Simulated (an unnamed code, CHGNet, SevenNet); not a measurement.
# How well does each level of theory give the TO(Γ) frequency of grey tin (α-Sn)?

Reference value: 200 cm⁻¹ (measured, low temperature, not corrected to a static lattice; as tabulated in Tanner et al. (2021), arXiv:2110.11888).

What do CHGNet 0.3.0, SevenNet-0, SevenNet-l3i5, LDA, PBE, PBEsol, r²SCAN give, and how far is each from the reference?


```tsv
level (code)	value (cm⁻¹)	cell (Å³/atom)	difference (%)
CHGNet 0.3.0 (CHGNet)	135	36.86	-32
SevenNet-0 (SevenNet)	155	36.64	-22
SevenNet-l3i5 (SevenNet)	153	36.82	-24
LDA (unnamed code)	188	33.89	-6.0
PBE (unnamed code)	174	36.84	-13.0
PBEsol (unnamed code)	183	34.94	-8.5
r²SCAN (unnamed code)	189	35.38	-5.5
```

Nearest, and alike: r²SCAN (-5.5 %), LDA (-6.0 %). CHGNet 0.3.0 (-32 %) misses by most. No level tried lands within 5 %. All 7 levels lie below the reference.

The measured value isn't corrected to a static lattice, so vibrations enter the comparison.  LDA, PBE, PBEsol, r²SCAN: the solid has no gap at this level, which affects its response. Each level is taken at its own relaxed cell. With CHGNet 0.3.0 that cell is dynamically unstable: it has imaginary modes away from Γ (35i cm⁻¹ at X), though the TO(Γ) mode itself is real. Cutoffs differ between the levels. The unnamed code's density-functional and Hartree–Fock values are scalar-relativistic unless marked +SOC, with PAW data made under PBE.

Machine-learned potentials (CHGNet 0.3.0, SevenNet-0, SevenNet-l3i5) are trained on DFT data, which may include these solids.

Differences are worked out from the printed values.

The unnamed code is an electronic-structure program.
